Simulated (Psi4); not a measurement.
# NO (nitric oxide): UMP2/6-311+G(d,p) (sweep point 8)

Aim: the vertical ionisation energy of NO (nitric oxide) at UMP2/6-311+G** (sweep point 8), from 2 runs. Input form: a Python script.

Program for the calculation: Psi4 1.11.

2 further runs of the same task are left out: 2 set aside as unsound or not needed.

**What is known from experiment.**

Nitric oxide is a stable gaseous radical with a regular $^2\Pi$ ground state, the $^2\Pi_{1/2}$ component lying below $^2\Pi_{3/2}$ [1]. Its electric dipole moment is small, $0.15872 \pm 0.00002$ D, a value quoted from earlier work [1].

The rotational and fine-structure constants come from high-resolution spectroscopy, with $1\sigma$ uncertainties. A joint fit to several isotopologues gives $Y_{01} = 51111.1842 \pm 0.0011$ MHz for $^{14}$N$^{16}$O [1]. This Dunham coefficient is close to, but not identical with, the Born–Oppenheimer equilibrium rotational constant. The same fit gives an equilibrium spin-orbit constant of $3695477.03 \pm 0.21$ MHz [1]. For $^{14}$N$^{18}$O in its vibrational ground state, terahertz measurements at room temperature on gas enriched to 97% in $^{18}$O give $3691991.767 \pm 0.053$ MHz [1]. The two differ by about 3485 MHz, mostly because the second is averaged over zero-point vibration; a calculation at the equilibrium bond length is therefore better compared with the first.

The magnetic hyperfine constants of $^{14}$N, measured in $^{14}$N$^{18}$O ($v=0$), are $a = 84.214 \pm 0.039$ MHz for the nuclear spin-orbital term, $b_F = 22.425 \pm 0.14$ MHz for the Fermi contact term, and $c = -58.871 \pm 0.2$ MHz and $d = 112.585 \pm 0.011$ MHz for the dipolar terms [1]. For $^{17}$O, the joint fit gives $a = -173.0583 \pm 0.01$ MHz, $b_F = -35.460 \pm 0.11$ MHz, $c = 92.871 \pm 0.17$ MHz and $d = -206.1216 \pm 0.007$ MHz [1]. All four signs are reversed between the nuclei, as their magnetic moments have opposite signs.

The quadrupole coupling constants of $^{14}$N in $^{14}$N$^{18}$O are $eQq_1 = -1.837 \pm 0.027$ MHz (axial) and $eQq_2 = 23.76 \pm 0.74$ MHz (perpendicular) [1]. The corresponding $^{17}$O values are $-1.425 \pm 0.047$ MHz and $-30.02 \pm 1.6$ MHz [1].

At the nitrogen K-edge, the static soft X-ray absorption spectrum of the gas, recorded with a high-harmonic source, has a strong peak at 399.8 eV and weak peaks around 407.5 eV [2]. They are assigned, with the help of ab initio calculations, to excitation of a nitrogen 1s electron into the $2\pi$ orbital and into Rydberg orbitals, respectively [2]. The measured spectrum agrees well with a synchrotron reference [2].

Sources

[1] "Terahertz spectroscopy of N$^{18}$O and isotopic invariant fit of several nitric oxide isotopologs" (2014, arXiv:1412.4974)
[2] "Real-time observation of electronic, vibrational, and rotational dynamics in nitric oxide with attosecond soft X-ray pulses at 400 eV" (2019, arXiv:1904.10456)

The runs below aren't set against these values.

**1. The structure to begin with**

NO has 2 atoms, charge 0, and is taken as a doublet. As SMILES, `[N]=O`. The shape is that of a PBE0-D4/def2-TZVP optimisation.

Bond lengths: N1–O2 1.140 Å.

**2. The energy at UMP2/6-311+G(d,p) (sweep point 8)**

The input, job.py:

```python
import psi4

psi4.set_memory(1600000000)
psi4.set_num_threads(1)
psi4.core.set_output_file('run.log', False)

m = psi4.geometry("""
0 2
N     -0.483620     0.177030    -0.243990
O      0.483620    -0.177030     0.243990
symmetry c1
""")

psi4.set_options({
    'reference': 'uhf',
    'puream': True,
    'scf_type': 'pk',
    'num_frozen_docc': 2,
    'mp2_type': 'conv',
    'maxiter': 100,
})

E, wfn = psi4.energy('mp2/6-311+G**', return_wfn=True)
print(f'total energy {E:.8f} hartree = {E * 27.211386:.5f} eV')
```

On the command line:

```sh
python job.py
```

run.log:

```text
[...]
  Running in c1 symmetry.
[...]
  Nuclear repulsion =   26.000310596404550
[...]
  Multiplicity = 2
[...]
  Nalpha       = 8
  Nbeta        = 7
[...]
    Number of basis functions: 44
[...]
   @UHF iter   1:  -129.26196392191918   -7.32057e-01   4.94092e-03 DIIS/ADIIS
[...]
   @UHF iter  17:  -129.28498102939679   -1.90425e-12   7.57605e-09 DIIS
[...]
   @S^2 Observed:                7.849460921E-01
[...]
    Orbital Energies [Eh]
    ---------------------
    Alpha Occupied:
       1A    -20.704594     2A    -15.736659     3A     -1.632231
       4A     -0.969799     5A     -0.798232     6A     -0.705161
       7A     -0.656374     8A     -0.424272
    Alpha Virtual:
       9A      0.074328    10A      0.112962    11A      0.157509
      12A      0.164425    13A      0.173695    14A      0.258856
      15A      0.284222    16A      0.300224    17A      0.427637
      18A      0.615279    19A      0.893474    20A      0.927205
      21A      0.961348    22A      1.190463    23A      1.230284
      24A      1.265027    25A      1.273353    26A      1.737043
[...]
  @UHF Final Energy:  -129.28498102939679
   => Energetics <=
    Nuclear Repulsion Energy =             26.0003105964045496
    One-Electron Energy =                -228.1203038698447472
    Two-Electron Energy =                  72.8350122440434262
    Total Energy =                       -129.2849810293967607
  UHF NO Occupations:
  HONO-2 :    6  A 1.9967758
  HONO-1 :    7  A 1.9877961
[...]
 Multipole Moments:
 ------------------------------------------------------------------------------------
     Multipole            Electronic (a.u.)      Nuclear  (a.u.)        Total (a.u.)
 ------------------------------------------------------------------------------------
 L = 1.  Multiply by 2.5417464519 to convert [e a0] to [Debye]
 Dipole X            :          0.0000000            0.0000000            0.0000000
 Dipole Y            :          0.0000000            0.0000000            0.0000000
 Dipole Z            :         -0.1135402            0.0043215           -0.1092187
 Magnitude           :                                                    0.1092187
[...]
	SCS-MP2 Total Energy (a.u.)        :  -129.61245648000519
	SOS-MP2 Total Energy (a.u.)        :  -129.60621545559974
	SCSN-MP2 Total Energy (a.u.)       :  -129.44840423597702
[...]
	SOS-PI-MP2 Total Energy (a.u.)     :  -129.63092579607689
[...]
	MP2 Total Energy (a.u.)            :  -129.62493852881613
[...]
```

The script printed:

```text
total energy -129.62493853 hartree = -3527.27424 eV
```

It took 3.3 s on 1 thread of Intel Xeon at 2.70GHz, shared host; peak memory 0.2 GiB.

**3. The singlet cation at the same level**

The input, run.py:

```python
import psi4

psi4.set_memory('1600 MB')
psi4.set_num_threads(1)
psi4.core.set_output_file('output.dat', False)

geom = psi4.geometry("""
1 1
N     -0.483620     0.177030    -0.243990
O      0.483620    -0.177030     0.243990
symmetry c1
""")

options = {'basis': '6-311+G**', 'reference': 'rhf', 'puream': True, 'scf_type': 'pk', 'num_frozen_docc': 2, 'mp2_type': 'conv'}
psi4.set_options(options)

result, w = psi4.energy('mp2', molecule=geom, return_wfn=True)
print(f'mp2 energy: {result:.10f} Eh')
for k, v in sorted(psi4.core.scalar_variables().items()):
    print(f'{k:45s} {v:18.10f}')
```

On the command line:

```sh
python run.py
```

output.dat:

```text
[...]
  Running in c1 symmetry.
[...]
  Nuclear repulsion =   26.000310596404550
[...]
  Multiplicity = 1
[...]
  Nalpha       = 7
  Nbeta        = 7
[...]
    Number of basis functions: 44
[...]
   @RHF iter   1:  -128.84054426440872   -3.10637e-01   8.88682e-03 ADIIS/DIIS
[...]
   @RHF iter  10:  -128.91313005873266   -3.69482e-13   2.48271e-09 DIIS
[...]
    Orbital Energies [Eh]
    ---------------------
    Doubly Occupied:
       1A    -21.213760     2A    -16.269194     3A     -2.080183
       4A     -1.360547     5A     -1.130299     6A     -1.103378
       7A     -1.103378
[...]
  @RHF Final Energy:  -128.91313005873266
   => Energetics <=
    Nuclear Repulsion Energy =             26.0003105964045496
    One-Electron Energy =                -221.3054006307747841
    Two-Electron Energy =                  66.3919599756375618
    Total Energy =                       -128.9131300587326905
[...]
 Multipole Moments:
 ------------------------------------------------------------------------------------
     Multipole            Electronic (a.u.)      Nuclear  (a.u.)        Total (a.u.)
 ------------------------------------------------------------------------------------
 L = 1.  Multiply by 2.5417464519 to convert [e a0] to [Debye]
 Dipole X            :          0.0000000            0.0000000            0.0000000
 Dipole Y            :          0.0000000            0.0000000            0.0000000
 Dipole Z            :         -0.3804563            0.0043215           -0.3761348
 Magnitude           :                                                    0.3761348
[...]
	SCS-MP2 Total Energy (a.u.)        :  -129.28919202898396
	SOS-MP2 Total Energy (a.u.)        :  -129.25396722074976
	SCSN-MP2 Total Energy (a.u.)       :  -129.09911704620927
[...]
	SOS-PI-MP2 Total Energy (a.u.)     :  -129.31077341441926
[...]
	MP2 Total Energy (a.u.)            :  -129.30283545178284
[...]
```

The script printed:

```text
mp2 energy: -129.3028354518 Eh
CURRENT CORRELATION ENERGY                         -0.3897053931
CURRENT ENERGY                                   -129.3028354518
CURRENT REFERENCE ENERGY                         -128.9131300587
DD SOLVATION ENERGY                                 0.0000000000
HF KINETIC ENERGY                                 128.2126270203
HF POTENTIAL ENERGY                              -257.1257570790
HF TOTAL ENERGY                                  -128.9131300587
HF VIRIAL RATIO                                     2.0054636041
MP2 CORRELATION ENERGY                             -0.3897053931
MP2 DOUBLES ENERGY                                 -0.3897053931
MP2 OPPOSITE-SPIN CORRELATION ENERGY               -0.2840309683
MP2 SAME-SPIN CORRELATION ENERGY                   -0.1056744247
MP2 SINGLES ENERGY                                  0.0000000000
MP2 TOTAL ENERGY                                 -129.3028354518
NUCLEAR REPULSION ENERGY                           26.0003105964
ONE-ELECTRON ENERGY                              -221.3054006308
PCM POLARIZATION ENERGY                             0.0000000000
PE ENERGY                                           0.0000000000
SCF ITERATION ENERGY                             -128.9131300587
SCF ITERATIONS                                     10.0000000000
SCF TOTAL ENERGY                                 -128.9131300587
SCS(N)-MP2 CORRELATION ENERGY                      -0.1859869875
SCS(N)-MP2 TOTAL ENERGY                          -129.0991170462
SCS-MP2 CORRELATION ENERGY                         -0.3760619703
SCS-MP2 TOTAL ENERGY                             -129.2891920290
SCS-MP2-VDW CORRELATION ENERGY                     -0.4163968518
SCS-MP2-VDW TOTAL ENERGY                         -129.3295269106
SOS-MP2 CORRELATION ENERGY                         -0.3408371620
SOS-MP2 TOTAL ENERGY                             -129.2539672207
SOS-PI-MP2 CORRELATION ENERGY                      -0.3976433557
SOS-PI-MP2 TOTAL ENERGY                          -129.3107734144
TWO-ELECTRON ENERGY                                66.3919599756
```

Wall time 2.8 s (1 thread of Intel Xeon at 2.70GHz, shared host); peak memory 0.2 GiB.

**4. Outcome**

Level: UMP2/6-311+G** (sweep point 8), 2 core orbitals frozen.

| quantity | value |
| --- | --- |
| doublet NO: total energy | -129.62494 Eh |
| doublet NO: HOMO energy (Hartree–Fock orbitals) (highest over α and β) | -11.55 eV |
| doublet NO: LUMO energy (Hartree–Fock orbitals) (lowest over α and β) | 2.02 eV |
| doublet NO: correlation energy (2 core orbitals frozen) | -340.0 mEh |
| doublet NO: ⟨S²⟩ of the reference determinant | 0.785 |
| singlet cation: total energy | -129.30284 Eh |
| singlet cation: HOMO energy (Hartree–Fock orbitals) | -30.02 eV |
| singlet cation: LUMO energy (Hartree–Fock orbitals) | -8.80 eV |
| singlet cation: HOMO–LUMO gap (Hartree–Fock orbitals) | 21.23 eV |
| singlet cation: correlation energy (2 core orbitals frozen) | -389.7 mEh |
| vertical ionisation energy (to the singlet cation) | 8.765 eV |

Removing an electron at fixed nuclei costs 8.76 eV (202 kcal/mol). 
